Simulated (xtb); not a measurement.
# C5H6 (Bicyclo[2.1.0]pent-2-ene): GFN-FF

Aim: energy and gradient of C5H6 (Bicyclo[2.1.0]pent-2-ene). 

Program for the calculation: xtb 6.7.1.

7 further runs of the same task are left out: 7 set aside as unsound or not needed.

### 1 The system as given

C5H6: 11 atoms, total charge 0, spin state singlet. SMILES: `C1=CC2CC12`. Geometry: relaxed at PBE0-D4/def2-TZVP.

Bond lengths: C1–C2 1.337 Å, C2–C3 1.511 Å, C3–C4 1.507 Å, C1–C5 1.511 Å, C3–C5 1.512 Å, C4–C5 1.507 Å, C1–H6 1.083 Å, C2–H7 1.083 Å, C3–H8 1.081 Å, C4–H9 1.085 Å, C4–H10 1.087 Å, C5–H11 1.081 Å. Some angles: C1–C2–C3 93.3°, C2–C1–C5 93.3°, C2–C3–C4 109.1°, C2–C3–C5 86.7°, C4–C3–C5 59.9°, C3–C4–C5 60.2°, C1–C5–C3 86.7°, C1–C5–C4 109.1°, C3–C5–C4 59.9°, C1–C2–H7 133.9°.

### 2 Energy and gradient at GFN-FF

File coord:

```
$coord
     -1.465350328819      0.486963525055     -2.036463358203  c
     -1.555830415666     -1.791687133280     -0.949058254310  c
      0.887358696341     -1.393030510029      0.474661407984  c
      0.667413472695      0.959432850734      2.065886393963  c
      0.989762955034      1.184499232177     -0.755399121058  c
     -2.793449849206      1.585045581552     -3.142066524677  h
     -2.985540509774     -3.252709989273     -0.833501501789  h
      2.448461447894     -2.697470659336      0.667715828875  h
     -1.142641798516      1.432242327115      2.906096423494  h
      2.312741317623      1.435549347833      3.200780315369  h
      2.637056115132      2.051165427453     -1.598632712388  h
$end
```

The run is started by

```
xtb coord --gfnff --grad > xtb.out 2> xtb.err
```

**Question.** What will come out? Wanted: steric energy; dipole moment; dispersion energy; largest force on an atom.

Answer, from the run:

Level: GFN-FF.

| quantity | value |
| --- | --- |
| steric energy (arbitrary zero) | -2.00231 Eh |
| dipole moment (from atomic charges) | 0.16 D |
| dispersion energy | -12.81 kJ/mol |
| largest force on an atom | 1.873 eV/Å |

What this shows: The largest force is 1.87 eV/Å: the shape isn't a stationary point for this species at this level. The measured dipole moment is 0.40 D (NIST CCCBDB); the computed value is 0.24 D (59 %) too low.

**Sources of the measured values.**

From NIST CCCBDB, for the gas: dipole moment 0.4 D.

Run time: the xtb run behind this (11 atoms in its input) took 0.02 s of wall time on one thread of Intel Xeon Platinum 8559C (Emerald Rapids). The host was shared with other jobs, which can slow a run.
